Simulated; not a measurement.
Results of PBE0 (plane waves, PAW) for 1T (CdI2-type) ZrS2.

Run with plane-wave cutoff 500 eV, 6×6×4 k mesh (along the axes of the cell as run), gaussian smearing 0.02 eV, scalar-relativistic PAW data made under PBE.

Cell (relaxed with r²SCAN):

```xyz
3
Lattice="1.8455 -3.1964 0.0000 1.8455 3.1964 0.0000 0.0000 0.0000 6.0946" Properties=species:S:1:pos:R:3 pbc="T T T"
Zr     0.0000     0.0000     0.0000
S      1.8455     1.0655     1.4367
S      1.8455    -1.0655     4.6579
```

Problem. Predict the band gap.

Solution. 
* **band gap**: 2.61 eV (on the SCF k mesh)

Measured, for comparison: band gap 1.7 eV (temperature not stated, not corrected to a static lattice, fundamental, indirect, our sources range from 1.68 to 1.78; as tabulated in Rybak et al. (2022), arXiv:2210.12074).

Note: the cell comes from a level without a dispersion term, which matters for the spacing of layers, chains or molecules; cell and atoms aren't relaxed at this level (largest force component 0.15 eV/Å, pressure -0.7 GPa); the cell has widely spaced layers and the level no dispersion term, so their spacing and the moduli can rest on weak binding.

Spin–orbit coupling is not included.

The program is an electronic-structure code.
